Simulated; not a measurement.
Problem. BiClO in space group P4/nmm (No. 129; Bi on 2c, Cl on 2c, O on 2b) is relaxed with PBE in a plane-wave PAW code. What lattice parameters of the conventional cell result?

Solution. a = 3.909 Å, c = 8.169 Å.

Problem. Give the free coordinates with the occupied sites.

Solution. In one choice of origin and axes:

```csv
atom,site,symmetry,x,y,z
Bi,2c,4mm,0.5000,0.0000,0.3435
Cl,2c,4mm,0.0000,0.5000,0.1728
O,2b,-4m2,0.5000,0.5000,0.5000
```

Problem. Is it a metal or does it have a gap at this level?

Solution. A gap of 2.62 eV, indirect.

Measured, for comparison: gap (eV) 3.32 [optical gap; temperature not stated; as given in Zhao Ran, Xinjiang Wang, Yuwei Li et al., npj Computational Materials (2018), arXiv:1808.07618] against 2.62 (no spin–orbit coupling). The calculation is for a static lattice.

The workflow started from an entry of the Crystallography Open Database (COD, 293 K). Whether it is the stable phase at ambient conditions was not checked. The PBE relaxation kept the symmetry of its start; whether a distortion lowers the energy is not shown. A crystal of weakly bound layers computed without a dispersion correction: the cell and the soft elastic constants depend strongly on that. Scalar-relativistic: spin–orbit coupling is off unless named, which matters more the heavier the elements.

Potentials: the later of the program's two PAW sets.
